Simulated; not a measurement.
# AlLiH₂ (singlet): one geometry, many settings at distance Al1–Li2 = 2.150 Å

Aim: run AlLiH₂ (singlet) at one geometry under a spread of methods and options, and see what each costs and gives.

Computed with an electronic-structure code, Gaussian basis. Level: the settings change from run to run.

41 further runs of the same task are left out: 22 for a known fault of the program, 15 that didn't finish, 4 set aside as unsound or not needed.

### 1 What is computed

The geometry derives from a PBE0/def2-TZVP stationary point (not a proven minimum). One bond is set to the value named and the two fragments are kept rigid.

4 atoms, charge 0, spin multiplicity 1.

Atoms are counted from 1 here; the program's logs count them from 0.

Bond lengths: Al1–Li2 2.150 Å, Al1–H3 1.618 Å, Al1–H4 1.618 Å. Angles: Li2–Al1–H3 126.1°, Li2–Al1–H4 126.1°, H3–Al1–H4 107.9°.

As a file:

```xyz
4

Al    0.0000    0.0000    0.3618
Li    0.0000    0.0000   -1.7882
H     0.0000    1.3079    1.3142
H     0.0000   -1.3079    1.3142
```

### 2 HF/6-31G

Contents of in.yaml:

```yaml
crystal:
  periodic: [false, false, false]
  atoms:
    - {symbol: Al, position_ang: [0.000000, 0.000000, 0.361819]}
    - {symbol: Li, position_ang: [0.000000, 0.000000, -1.788181]}
    - {symbol: H, position_ang: [0.000000, 1.307862, 1.314228]}
    - {symbol: H, position_ang: [0.000000, -1.307862, 1.314228]}
basis:
  gaussian: {orbitals: 6-31G}
magnetization: {spin_polarized: false}
hamiltonian: {xc: hf}
output: {orbitals: {seedname: orbitals}}
```

Run with:

```sh
> dft run in.yaml --threads 1 --pin off --events-out ev --progress --plain --max-ram 2393MiB
```

The log of the run:

```text
Functional definition: HF
  name "HF"
  cite "Fock, Z. Phys. 61, 126 (1930) doi:10.1007/BF01340294"
  parent pbe
  exchange = exact_x
  correlation = 0
328 factors; integrals over basis functions are off by at most 1.5e-4 eV
mean field evaluation 1: about -6814.0956 eV, gradient 6.8e0 eV
mean field evaluation 2: about -6814.1095 eV, gradient 6.8e0 eV
mean field evaluation 4: about -6814.4683 eV, gradient 3.3e-1 eV
mean field evaluation 8: about -6814.4698 eV, gradient 5.8e-4 eV
mean field -6814.46978288 eV, -250.4271455072 hartree, gradient 1.3e-5 eV, S^2 0.000000; 0 other end points of the search recorded, 0 dependent functions left out
reference -6814.46978288 eV, -250.4271455072 hartree; 9, 9 occupied and 17, 17 virtual orbitals, 328 factors
Total energy: -6814.46978288 eV, -250.4271455072 hartree
```

Wall time 0.12 s (1 thread of AMD EPYC 9B14, shared host).

### 3 CISDT/6-31G

in.yaml: that of step 2 with these lines changed.

```diff
@@ -9,4 +9,5 @@
   gaussian: {orbitals: 6-31G}
-magnetization: {spin_polarized: false}
-hamiltonian: {xc: hf}
-output: {orbitals: {seedname: orbitals}}
+correlation: {active_space: {ras: {orbitals: [3, 0, 17], electrons: 6, max_holes: 3, max_particles: 3}, fixed_orbitals: true}}
+accuracy: high
+scf: {lower_state_search: light}
+output: {forces: true}
```

Same command.

The log of the run, shortened:

```text
Functional definition: HF
  name "HF"
  cite "Fock, Z. Phys. 61, 126 (1930) doi:10.1007/BF01340294"
  parent pbe
[...]
594 factors; integrals over basis functions are off by at most 3.9e-9 eV
[...]
mean field -6814.46985021 eV, -250.4271479816 hartree, gradient 6.3e-8 eV, S^2 0.000000; 0 other end points of the search recorded, 0 dependent functions left out
reference -6814.46985021 eV, -250.4271479816 hartree; 9, 9 occupied and 17, 17 virtual orbitals, 594 factors
state -6816.14282631 eV, -250.4886287193 hartree
[...]
Total energy: -6816.14282631 eV, -250.4886287193 hartree
Atom 0 at     0.000000     0.000000     0.361819 Å, force    -0.000000     0.000000     2.708293 eV/Å
Atom 1 at     0.000000     0.000000    -1.788181 Å, force     0.000000    -0.000000    -3.400021 eV/Å
Atom 2 at     0.000000     1.307862     1.314228 Å, force    -0.000000     0.372047     0.345864 eV/Å
Atom 3 at     0.000000    -1.307862     1.314228 Å, force     0.000000    -0.372047     0.345864 eV/Å
Dipole moment:    -0.000000     0.000000    -1.174812 e Å
```

Run time: 0.75 s. Hardware: 1 thread of AMD EPYC 9B14, shared host.

From the report: 13,136 determinants.

### 4 BCCD on RHF/6-31G

in.yaml: that of step 3 with these lines changed.

```diff
@@ -9,5 +9,3 @@
   gaussian: {orbitals: 6-31G}
-correlation: {active_space: {ras: {orbitals: [3, 0, 17], electrons: 6, max_holes: 3, max_particles: 3}, fixed_orbitals: true}}
-accuracy: high
-scf: {lower_state_search: light}
-output: {forces: true}
+magnetization: {spin_polarized: false}
+correlation: {method: bccd, electrons: all}
```

The command is unchanged.

The log of the run, shortened:

```text
Functional definition: HF
  name "HF"
  cite "Fock, Z. Phys. 61, 126 (1930) doi:10.1007/BF01340294"
  parent pbe
[...]
328 factors; integrals over basis functions are off by at most 1.5e-4 eV
[...]
mean field -6814.46978288 eV, -250.4271455072 hartree, gradient 4.2e-6 eV, S^2 0.000000; 0 other end points of the search recorded, 0 dependent functions left out
reference -6814.46978288 eV, -250.4271455072 hartree; 9, 9 occupied and 17, 17 virtual orbitals, 328 factors
second order -1.28285778 eV of doubles, -0.00000000 eV of singles
cycle   1  -1.60874368 eV  change   -3.3e-1 eV  update   6.3e-2
[...]
cycle  10  -1.80451241 eV  change    1.1e-5 eV  update   7.2e-6
Total energy: -6816.27429529 eV, -250.4934601153 hartree
```

Run time: 0.27 s. Hardware: 1 thread of AMD EPYC 9B14, shared host.

From the report: correlation -1.8045 eV; largest double amplitude 0.09.

### 5 MRCISD+Q(relaxed)(4,4)/def2-SVP

in.yaml: that of step 4 with these lines changed.

```diff
@@ -8,4 +8,4 @@
 basis:
-  gaussian: {orbitals: 6-31G}
-magnetization: {spin_polarized: false}
-correlation: {method: bccd, electrons: all}
+  gaussian: {orbitals: def2-SVP}
+correlation: {method: fic_mrcisd_q_relaxed, electrons: outside_noble_gas, active_space: {window: {electrons: 4, orbitals: 4}, states: [{multiplicity: 1, weights: [1, 1, 1]}]}}
+scf: {lower_state_search: off}
```

The command is unchanged.

The log of the run:

```text
Functional definition: HF
  name "HF"
  cite "Fock, Z. Phys. 61, 126 (1930) doi:10.1007/BF01340294"
  parent pbe
  exchange = exact_x
  correlation = 0
these checks for a lower state are left out or cut short: stability, starts, cluster_reference, orbital_swaps, neighbouring_geometries, increment
670 factors; integrals over basis functions are off by at most 2.5e-7 eV
mean field evaluation 1: about -6812.6709 eV, gradient 7.9e0 eV
mean field evaluation 2: about -6812.6722 eV, gradient 7.9e0 eV
mean field evaluation 4: about -6813.0887 eV, gradient 3.5e-1 eV
mean field evaluation 8: about -6813.0903 eV, gradient 5.8e-4 eV
mean field -6813.09026305 eV, -250.3764490885 hartree, gradient 1.9e-6 eV, S^2 0.000000; 0 other end points of the search recorded, 0 dependent functions left out
reference -6813.09026305 eV, -250.3764490885 hartree; 9, 9 occupied and 28, 28 virtual orbitals, 670 factors
state -6813.19037926 eV, -250.3801282913 hartree
state -6810.37860444 eV, -250.2767974729 hartree
state -6810.36464636 eV, -250.2762845229 hartree
contracted CI cycle   1: correlation 0.00000000 eV, 0.0000000000 hartree, residual 1.11e1 eV
contracted CI cycle   2: correlation -2.46236553 eV, -0.0904902641 hartree, residual 1.96e0 eV
contracted CI cycle   3: correlation -2.56465302 eV, -0.0942492602 hartree, residual 6.43e-1 eV
contracted CI cycle   4: correlation -2.57622501 eV, -0.0946745230 hartree, residual 2.51e-1 eV
contracted CI cycle   5: correlation -2.57842583 eV, -0.0947554015 hartree, residual 1.12e-1 eV
contracted CI cycle   6: correlation -2.57876214 eV, -0.0947677607 hartree, residual 3.85e-2 eV
contracted CI cycle   7: correlation -2.57880809 eV, -0.0947694494 hartree, residual 1.37e-2 eV
contracted CI cycle   8: correlation -2.57881294 eV, -0.0947696277 hartree, residual 4.17e-3 eV
contracted CI cycle   9: correlation -2.57881340 eV, -0.0947696446 hartree, residual 1.48e-3 eV
contracted CI cycle  10: correlation -2.57881346 eV, -0.0947696468 hartree, residual 4.78e-4 eV
state -6813.19037926 eV, -250.3801282913 hartree; corrected -6815.96481491 eV, -250.4820869211 hartree
contracted CI cycle   1: correlation 0.00000000 eV, 0.0000000000 hartree, residual 1.06e1 eV
contracted CI cycle   2: correlation -2.26514599 eV, -0.0832425797 hartree, residual 1.88e0 eV
contracted CI cycle   3: correlation -2.21363601 eV, -0.0813496230 hartree, residual 3.02e0 eV
contracted CI cycle   4: correlation -2.28354685 eV, -0.0839187990 hartree, residual 1.69e0 eV
contracted CI cycle   5: correlation -2.34196135 eV, -0.0860654922 hartree, residual 4.94e-1 eV
contracted CI cycle   6: correlation -2.34806347 eV, -0.0862897410 hartree, residual 2.14e-1 eV
contracted CI cycle   7: correlation -2.34602713 eV, -0.0862149070 hartree, residual 4.16e-1 eV
contracted CI cycle   8: correlation -2.34841520 eV, -0.0863026668 hartree, residual 2.05e-1 eV
contracted CI cycle   9: correlation -2.34906575 eV, -0.0863265741 hartree, residual 5.56e-2 eV
contracted CI cycle  10: correlation -2.34916384 eV, -0.0863301790 hartree, residual 1.81e-1 eV
contracted CI cycle  11: correlation -2.34428922 eV, -0.0861510397 hartree, residual 4.68e0 eV
contracted CI cycle  12: correlation -2.34914835 eV, -0.0863296097 hartree, residual 2.09e-2 eV
contracted CI cycle  13: correlation -2.34915298 eV, -0.0863297795 hartree, residual 3.59e-2 eV
contracted CI cycle  14: correlation -2.34915404 eV, -0.0863298185 hartree, residual 3.23e-2 eV
contracted CI cycle  15: correlation -2.34915161 eV, -0.0863297294 hartree, residual 1.74e-2 eV
contracted CI cycle  16: correlation -2.34915462 eV, -0.0863298401 hartree, residual 2.35e-2 eV
contracted CI cycle  17: correlation -2.34915478 eV, -0.0863298458 hartree, residual 3.10e-2 eV
contracted CI cycle  18: correlation -2.34915397 eV, -0.0863298162 hartree, residual 1.65e-2 eV
contracted CI cycle  19: correlation -2.34915527 eV, -0.0863298637 hartree, residual 1.49e-2 eV
contracted CI cycle  20: correlation -2.34915506 eV, -0.0863298561 hartree, residual 1.62e-2 eV
contracted CI cycle  21: correlation -2.34915533 eV, -0.0863298661 hartree, residual 1.52e-2 eV
contracted CI cycle  22: correlation -2.34915604 eV, -0.0863298921 hartree, residual 1.17e-2 eV
contracted CI cycle  23: correlation -2.34915599 eV, -0.0863298904 hartree, residual 1.23e-2 eV
contracted CI cycle  24: correlation -2.34915620 eV, -0.0863298979 hartree, residual 1.37e-2 eV
contracted CI cycle  25: correlation -2.34915691 eV, -0.0863299240 hartree, residual 1.10e-2 eV
contracted CI cycle  26: correlation -2.34915627 eV, -0.0863299007 hartree, residual 1.40e-2 eV
contracted CI cycle  27: correlation -2.34915695 eV, -0.0863299258 hartree, residual 1.12e-2 eV
contracted CI cycle  28: correlation -2.34915811 eV, -0.0863299684 hartree, residual 2.04e-2 eV
contracted CI cycle  29: correlation -2.34917029 eV, -0.0863304160 hartree, residual 1.92e-1 eV
contracted CI cycle  30: correlation -2.34915771 eV, -0.0863299534 hartree, residual 8.51e-3 eV
contracted CI cycle  31: correlation -2.34915891 eV, -0.0863299974 hartree, residual 2.11e-2 eV
contracted CI cycle  32: correlation -2.34915891 eV, -0.0863299976 hartree, residual 2.03e-2 eV
contracted CI cycle  33: correlation -2.34915829 eV, -0.0863299750 hartree, residual 7.78e-3 eV
contracted CI cycle  34: correlation -2.34915879 eV, -0.0863299934 hartree, residual 9.60e-3 eV
contracted CI cycle  35: correlation -2.34915486 eV, -0.0863298490 hartree, residual 2.15e-1 eV
contracted CI cycle  36: correlation -2.34915868 eV, -0.0863299891 hartree, residual 7.60e-3 eV
contracted CI cycle  37: correlation -2.34915889 eV, -0.0863299968 hartree, residual 6.67e-3 eV
contracted CI cycle  38: correlation -2.34915886 eV, -0.0863299959 hartree, residual 6.68e-3 eV
contracted CI cycle  39: correlation -2.34915896 eV, -0.0863299994 hartree, residual 7.20e-3 eV
contracted CI cycle  40: correlation -2.34915910 eV, -0.0863300045 hartree, residual 5.71e-3 eV
contracted CI cycle  41: correlation -2.34915907 eV, -0.0863300035 hartree, residual 6.00e-3 eV
contracted CI cycle  42: correlation -2.34915919 eV, -0.0863300080 hartree, residual 6.23e-3 eV
contracted CI cycle  43: correlation -2.34915941 eV, -0.0863300159 hartree, residual 9.39e-3 eV
contracted CI cycle  44: correlation -2.34915910 eV, -0.0863300047 hartree, residual 8.69e-3 eV
contracted CI cycle  45: correlation -2.34915939 eV, -0.0863300153 hartree, residual 4.86e-3 eV
contracted CI cycle  46: correlation -2.34916116 eV, -0.0863300803 hartree, residual 8.35e-2 eV
contracted CI cycle  47: correlation -2.34918466 eV, -0.0863309439 hartree, residual 9.92e-1 eV
contracted CI cycle  48: correlation -2.34915955 eV, -0.0863300213 hartree, residual 3.92e-3 eV
contracted CI cycle  49: correlation -2.34915989 eV, -0.0863300335 hartree, residual 1.07e-2 eV
contracted CI cycle  50: correlation -2.34915936 eV, -0.0863300143 hartree, residual 1.99e-2 eV
contracted CI cycle  51: correlation -2.34915968 eV, -0.0863300260 hartree, residual 3.86e-3 eV
contracted CI cycle  52: correlation -2.34915974 eV, -0.0863300282 hartree, residual 3.53e-3 eV
contracted CI cycle  53: correlation -2.34915971 eV, -0.0863300270 hartree, residual 3.61e-3 eV
contracted CI cycle  54: correlation -2.34915976 eV, -0.0863300290 hartree, residual 3.62e-3 eV
contracted CI cycle  55: correlation -2.34915978 eV, -0.0863300295 hartree, residual 2.89e-3 eV
contracted CI cycle  56: correlation -2.34915978 eV, -0.0863300295 hartree, residual 2.93e-3 eV
contracted CI cycle  57: correlation -2.34915982 eV, -0.0863300310 hartree, residual 2.91e-3 eV
contracted CI cycle  58: correlation -2.34915974 eV, -0.0863300282 hartree, residual 1.87e-2 eV
contracted CI cycle  59: correlation -2.34915981 eV, -0.0863300307 hartree, residual 3.69e-3 eV
contracted CI cycle  60: correlation -2.34915987 eV, -0.0863300328 hartree, residual 2.30e-3 eV
contracted CI cycle  61: correlation -2.34915983 eV, -0.0863300315 hartree, residual 4.92e-3 eV
contracted CI cycle  62: correlation -2.34915984 eV, -0.0863300319 hartree, residual 5.40e-3 eV
contracted CI cycle  63: correlation -2.34915992 eV, -0.0863300346 hartree, residual 2.28e-3 eV
contracted CI cycle  64: correlation -2.34916010 eV, -0.0863300415 hartree, residual 1.17e-2 eV
contracted CI cycle  65: correlation -2.34915991 eV, -0.0863300345 hartree, residual 2.90e-3 eV
contracted CI cycle  66: correlation -2.34915995 eV, -0.0863300360 hartree, residual 2.65e-3 eV
contracted CI cycle  67: correlation -2.34915996 eV, -0.0863300363 hartree, residual 2.26e-3 eV
contracted CI cycle  68: correlation -2.34915995 eV, -0.0863300359 hartree, residual 1.65e-3 eV
contracted CI cycle  69: correlation -2.34915997 eV, -0.0863300366 hartree, residual 1.94e-3 eV
contracted CI cycle  70: correlation -2.34915997 eV, -0.0863300366 hartree, residual 2.36e-3 eV
contracted CI cycle  71: correlation -2.34915997 eV, -0.0863300365 hartree, residual 1.57e-3 eV
contracted CI cycle  72: correlation -2.34915998 eV, -0.0863300370 hartree, residual 1.39e-3 eV
contracted CI cycle  73: correlation -2.34915998 eV, -0.0863300370 hartree, residual 1.43e-3 eV
contracted CI cycle  74: correlation -2.34915998 eV, -0.0863300370 hartree, residual 1.74e-3 eV
contracted CI cycle  75: correlation -2.34915999 eV, -0.0863300374 hartree, residual 1.20e-3 eV
state -6810.37860444 eV, -250.2767974729 hartree; corrected -6812.89220783 eV, -250.3691706936 hartree
contracted CI cycle   1: correlation 0.00000000 eV, 0.0000000000 hartree, residual 1.09e1 eV
contracted CI cycle   2: correlation -2.55250935 eV, -0.0938029886 hartree, residual 2.10e0 eV
contracted CI cycle   3: correlation -2.67327800 eV, -0.0982411545 hartree, residual 7.36e-1 eV
contracted CI cycle   4: correlation -2.68744007 eV, -0.0987616011 hartree, residual 2.39e-1 eV
contracted CI cycle   5: correlation -2.68973424 eV, -0.0988459100 hartree, residual 9.48e-2 eV
contracted CI cycle   6: correlation -2.69000270 eV, -0.0988557759 hartree, residual 3.24e-2 eV
contracted CI cycle   7: correlation -2.69004201 eV, -0.0988572203 hartree, residual 1.40e-2 eV
contracted CI cycle   8: correlation -2.69004783 eV, -0.0988574342 hartree, residual 5.17e-3 eV
contracted CI cycle   9: correlation -2.69004871 eV, -0.0988574668 hartree, residual 2.07e-3 eV
contracted CI cycle  10: correlation -2.69004884 eV, -0.0988574714 hartree, residual 7.04e-4 eV
state -6810.36464636 eV, -250.2762845229 hartree; corrected -6813.29429208 eV, -250.3839470172 hartree
Total energy: -6814.05043827 eV, -250.4117348773 hartree
Checks for a lower state left out: stability, starts, cluster_reference, orbital_swaps, neighbouring_geometries, increment
```

It took 1.2 s on 1 thread of AMD EPYC 9B14, shared host.

From the report: 18 determinants; active occupations (of the averaged states) 1.99, 1.32, 0.35, 0.33.

(Continued in part 2 of 2.)
